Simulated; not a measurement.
1T (CdI2-type) TiSe2 (undistorted form, which takes a superstructure on cooling): LDA at its full settings (plane-wave cutoff 520 eV, 18×18×10 k mesh (along the axes of the cell as run), Fermi–Dirac smearing 0.05 eV, no spin polarisation, scalar-relativistic PAW data made under PBE) and at cheaper ones, in a cell of 3 atoms with Γ-centred meshes.

```csv
level and setting,lattice constant a (Å),c axis length (Å),bulk modulus (GPa)
LDA,3.438,5.808,44.3
LDA (Γ point alone),4.525,5.552,5.59
LDA (2×2×2 k mesh),3.396,6.510,27.5
LDA (4×4×4 k mesh),3.421,5.884,45.9
```

Largest shifts from the full settings: lattice constant a +32 % (LDA (Γ point alone)), against a difference of -2.77 % of the full result from the reference 3.536 Å (measured, temperature not stated, no zero-point or thermal correction; as tabulated in Björkman (2014), arXiv:1406.2436); lattice parameter c +12.1 % (LDA (2×2×2 k mesh)), against a difference of -3.14 % of the full result from the reference 5.996 Å (measured, temperature not stated, zero-point anharmonic expansion removed (computed with revB86b-DF2); no thermal correction; as tabulated in Björkman (2014), arXiv:1406.2436); bulk modulus -87 % (LDA (Γ point alone)).

The full settings aren't shown to be converged themselves.

Caveats: LDA has no dispersion term either, though it tends to give short spacings of layers, chains or molecules (LDA, LDA (Γ point alone), LDA (2×2×2 k mesh), LDA (4×4×4 k mesh)); with the Γ point alone the layers flatten and spread sideways (Se at a height of 0.068 c from the Ti plane, against 0.265 c at the full settings), so that its lattice constants and bulk modulus belong to a false, nearly planar structure and not to the 1T layers. The program's density-functional and Hartree–Fock values are scalar-relativistic unless marked +SOC, with PAW data made under PBE.

Run with cheap settings on purpose, which may leave them unconverged: LDA (2×2×2 k mesh), LDA (4×4×4 k mesh), LDA (Γ point alone).

The program is an electronic-structure code.
